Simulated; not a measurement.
Bulk modulus and its pressure derivative give the pressure that a small compression needs; a soft, simple solid makes a sensitive pressure gauge, a stiff one a good anvil or seat.

fcc Au serves as the reference. Hydrostatic compression by 3 % of the volume (V₀/V = 1.0309), no change of phase.

Methods, by column: B₀, B₀′: r²SCAN, Birch–Murnaghan fit of energy against volume; volume per atom: r²SCAN, relaxed cell.

Runs started from generated or typed cells of the structure named: InP; TiAl; fcc Au. Not checked to be the ambient phase: PdCd (P4/mmm, tP2); PdHg (P4/mmm, tP2); PtHg (P4/mmm, tP2); PtZn (P4/mmm, tP2). No claim is made that these are known or stable phases: HfN (NiAs type); TiO2 (C2/m, mS24). Magnetic states: FePt ferromagnetic, the lowest of the collinear orders tried. Functionals of the SCAN family are commonly reported to give itinerant 3d magnets too large moments and volumes. Spin–orbit coupling is left out unless named.

Definitions used: linear estimate = B₀ × compression; P = (B₀/B₀′)[(V₀/V)^B₀′ − 1]; modulus under load = B₀ + B₀′P; relative pressure = P/P_ref.

```
crystal             B₀ (GPa)  B₀′  V (Å³/atom)  measured B₀ (GPa)  linear estimate (GPa)  Murnaghan pressure (GPa)  modulus there (GPa)  pressure (relative)
------------------  --------  ---  -----------  -----------------  ---------------------  ------------------------  -------------------  -------------------
InP (zinc blende)       68.2  4.5        25.76                 72                    2.0                     2.224                 78.2                 0.44
PdCd (P4/mmm, tP2)       128  5.4        16.90                  –                    3.8                     4.234                  151                 0.83
HfN (NiAs type)          277  4.1        11.61                  –                    8.3                     8.978                  314                 1.76
PdHg (P4/mmm, tP2)       129  5.9        17.48                  –                    3.9                     4.300                  154                 1.43
FePt (P4/mmm)            217  4.9        13.90                  –                    6.5                     7.122                  252                 1.40
PtHg (P4/mmm, tP2)       162  5.7        17.59                  –                    4.9                     5.383                  193                 1.06
TiO2 (C2/m, mS24)        192  3.6        11.89                  –                    5.8                     6.175                  214                 1.21
TiAl (P4/mmm)            121  3.9        16.05                  –                    3.6                     3.910                  136                 0.77
PtZn (P4/mmm, tP2)       196  5.2        14.14                  –                    5.9                     6.463                  230                 1.27
fcc Au, reference        153  5.9        17.53                182                    4.6                     5.100                  183                 1.00
```

### Question
One entry in the column «pressure (relative)» was worked out wrongly. Which, and what should it be?

### Answer
The row of PdHg (P4/mmm, tP2) shows 1.43. From its own inputs, relative pressure: 4.300/5.100 = 0.84. The other rows agree with the rules.

With the correction: In order of relative pressure, highest first: HfN (NiAs type) (1.76 ± 0.089), FePt (1.40 ± 0.070), PtZn (P4/mmm, tP2) (1.27 ± 0.064) ≈ TiO2 (C2/m, mS24) (1.21 ± 0.061), PtHg (P4/mmm, tP2) (1.06 ± 0.053) ≈ fcc Au (1.00 ± 0.050), PdHg (P4/mmm, tP2) (0.84 ± 0.042) ≈ PdCd (P4/mmm, tP2) (0.83 ± 0.042), TiAl (0.77 ± 0.039), InP (0.44 ± 0.022). The ± follows from allowances picked for this note (B₀ 5 %, B₀′ 0.4), carried to first order and added in quadrature, each row's own inputs moving alone; ≈ joins neighbours closer than their two ± added in quadrature. At the edge of that rule, so that a last digit could turn the call: PdCd (P4/mmm, tP2) and TiAl.

B₀, computed minus measured: InP −5 %, fcc Au −16 %. The miss passes 2.5 times the allowance (10 % at least for gaps, and where none is set) for fcc Au; the cause may lie in the method, in the phase or state computed, or in the measured entry.

B₀′ is the least certain number of such a fit, often by half a unit. Where several phases of a formula are at hand, those over 0.1 eV/atom above the lowest were not drawn (by r²SCAN where it compared them, else by the largest value; a layered or molecular lowest phase counts only with a dispersion term); other phases could lie lower still. Rows were sampled with a lean to familiar crystals, related or not, whatever their agreement with measurement; tables with many equal figures were not kept. Limits of the draw: no layered crystals, B₀′ of 2 to 8; no unfamiliar magnets, and cubic perovskites only if shown or known to be stable. As a rule kept out of such tables: 4f compounds, open-shell compounds run without a Hubbard term, cells found unstable in the tests at hand, cells close to a higher symmetry, and runs set to a pressure or over 12 % in volume from the crystal's fullest run. A dash marks a value that is not given here.

A measured value of the kinds listed is shown where the reference table holds a checked lead value of that kind for the structure, not marked there as doubtful, approximate or recalled, whatever its agreement with ours; values from the Materials Project, the COD, web pages and sources after 2024 are not used, and direct gaps only where our runs find the gap direct. Measured values: InP B₀ (static lattice; 0 K value with the zero-point phonon effect removed), fcc Au B₀ (static lattice; 0 K value with the zero-point phonon effect removed), as given in Mejia-Rodriguez et al. 2018, arXiv:1807.09216.
